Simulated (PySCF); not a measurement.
# C₅H₉N: geometry, NMR shifts, spin-spin couplings, electronic excitations and core binding energies

Aim: predict the NMR shifts, spin-spin couplings, electronic excitations and core binding energies of C₅H₉N (`[C-]#[N+]C(C)(C)C`).

The runs use PySCF 2.14.0, with density-fitted response routines of our own; the level of theory stands in each step. All values are computed, except where a source is named. Atoms count from 0, in the outputs and in this text.

## Step 1: The starting structure

15 atoms, charge 0, multiplicity 1; geometry from: MMFF94s.

Bonds of the start (Å): C0–N1 1.17, N1–C2 1.44, C2–C3 1.53, C2–C4 1.53, C2–C5 1.53, C3–H6 1.10, C3–H7 1.10, C3–H8 1.10, C4–H9 1.10, C4–H10 1.10, C4–H11 1.10, C5–H12 1.10, C5–H13 1.10, C5–H14 1.10.

## Step 2: Geometry optimisation at PBE0-D3(BJ)/def2-SVP

The job: settings as JSON, then the geometry in Å.

```
{"job": {"xc": "PBE0", "basis": "def2-SVP", "d3": "d3bj", "grid": 1, "kind": "geom"}, "charge": 0, "multiplicity": 1}
C      0.775868    -1.308165     2.367937
N      0.452620    -0.763148     1.381389
C      0.055081    -0.092869     0.168104
C     -0.835941     1.099497     0.529535
C      1.309902     0.392170    -0.564323
C     -0.718758    -1.078923    -0.712327
H     -1.162391     1.639719    -0.365708
H     -1.729498     0.772064     1.073062
H     -0.303990     1.805790     1.177035
H      1.053843     0.909200    -1.495445
H      1.887064     1.083552     0.060141
H      1.969410    -0.447199    -0.812498
H     -1.041360    -0.610135    -1.648296
H     -0.101999    -1.949288    -0.963630
H     -1.609851    -1.452265    -0.194976
```

The run is started by

```bash
> OMP_NUM_THREADS=1 python probes_run.py task.json out
```

One launch serves the whole session: the jobs run in the order shown.

**Question.** This job is followed by: GIAO PBE0/pcSseg-1 NMR shielding, non-relativistic, gas phase; B3LYP/pcJ-1 indirect spin-spin coupling, non-relativistic, gas phase; TDDFT wB97X-D/def2-SVPD, vertical, gas phase, core orbitals frozen in the response; GIAO KT2/pcSseg-2 NMR shielding, non-relativistic, gas phase; delta-SCF UKS SCAN, pcX-2 on the ionised atom, pcseg-1 elsewhere, spin-free X2C. Predict these results of the whole session: point group; rotational constants (main isotopes); ¹³C shifts against TMS (PBE0/pcSseg-1, means over atoms taken as alike); ¹H shifts against TMS (PBE0/pcSseg-1, means over atoms taken as alike); ¹⁵N shifts against NH3 (PBE0/pcSseg-1); largest coupling of the table (B3LYP/pcJ-1); lowest singlet (wB97X-D/def2-SVPD); brightest single state of those computed; lowest triplet; vertical ionisation energy (ΔSCF); C1s binding energies, SCAN/pcX-2 (standing for 4 of 5 atoms); N1s binding energies, SCAN/pcX-2; range of the shift of C0.

**Answer**, as computed:

| quantity | value |
| --- | --- |
| point group | C3v |
| rotational constants (main isotopes) | 4.54, 2.94, 2.94 GHz |
| ¹³C shifts against TMS (PBE0/pcSseg-1, means over atoms taken as alike) | 178.4, 50.2, 33.1 ppm |
| ¹H shifts against TMS (PBE0/pcSseg-1, means over atoms taken as alike) | 1.40 ppm |
| ¹⁵N shifts against NH3 (PBE0/pcSseg-1) | 217.0 ppm |
| measured, and computed on the same scale | C2 δ 54.0, 50.2; C3 δ 30.7, 33.1; H6 δ 1.44, 1.40 ppm |
| largest coupling of the table (B3LYP/pcJ-1) | ¹J(C,H) C3–H6, 135.7 Hz |
| lowest singlet (wB97X-D/def2-SVPD) | 8.03 eV (154 nm), f = 0.000 |
| brightest single state of those computed | state 9, 10.12 eV, f = 0.701 |
| lowest triplet | 6.05 eV |
| vertical ionisation energy (ΔSCF) | 10.93 eV |
| C1s binding energies, SCAN/pcX-2 (standing for 4 of 5 atoms) | C2 292.78, C3 291.04 eV |
| N1s binding energies, SCAN/pcX-2 | N1 405.91 eV |
| range of the shift of C0 | 158.4 to 178.4 ppm |

**Reading.** Over 6 steps the energy fell by 0.018 eV; of the close pairs, N1–C2 changed most, 1.442 to 1.432 Å. At PBE0/pcSseg-1: The widest tensor belongs to N1: span 468 ppm, with a paramagnetic part of -290 ppm. 2 measured ¹³C shifts can be compared: mean absolute error 3.1 ppm, mean signed error -0.7 ppm. The one measured ¹H shift is missed by -0.04 ppm (computed less measured, unscaled). Vibration, temperature and solvent are missing from the calculation, and it holds one conformer, so part of the miss against the measured shifts is not the functional's. The lowest singlet, at 8.03 eV, is HOMO−1→LUMO+2 0.31, HOMO−2→LUMO+1 0.31 and is dark; of the 10 states computed, the strongest absorption comes from state 9 at 10.12 eV. The lowest triplet lies 1.98 eV below the lowest singlet (triplets in Tamm-Dancoff, singlets in full TDDFT). ΔSCF puts the ionisation energy at 10.93 eV, 0.42 eV above −ε(HOMO). The C1s levels kept as sound span 1.74 eV, from C3 (methyl carbon) up to C2 (fully substituted sp3 carbon bonded to N). Only 4 of the 5 C atoms are covered by sound results. At SCAN/pcX-2, against 3 measured binding energies, the mean signed error is -0.07 eV. Across the 2 runs the shift of C0 moves most, between 158.4 (KT2/pcSseg-2) and 178.4 ppm (PBE0/pcSseg-1).

**Sources of the measured values.**

From Pretsch, Buehlmann, Badertscher, Structure Determination of Organic Compounds, 4th ed. (2009), for a solution: ¹³C shift of C2 against TMS 54 ppm; ¹³C shift of C3, C4, C5 against TMS 30.7 ppm; ¹H shift of H6, H7, H8, H9, H10 and 4 more against TMS 1.44 ppm.

Beach, A photoelectron spectroscopic study of bonding in inorganic and organometallic compounds, PhD thesis, LBL 1985 reports, for the gas: C1s binding energy of C0 291.83 eV; C1s binding energy of C2 292.84 eV; C1s binding energy of C3 291.06 eV; N1s binding energy of N1 406.05 eV.

Run times: 6 timed runs behind this (inputs of 15 atoms) took 23 s to 5.2 min of wall time each (median 77 s), on one thread of Intel Xeon Platinum 8375C. Among them: PBE0/pcSseg-1 NMR shielding, 23 s; B3LYP/pcJ-1 indirect spin-spin coupling, 75 s; PBE0-D3(BJ)/def2-SVP geometry optimisation, 79 s; KT2/pcSseg-2 NMR shielding, 2 min; TDDFT wB97X-D/def2-SVPD, 5.2 min. The times give a sense of scale, and aren't a controlled comparison. The hosts were shared, so the times are rough.
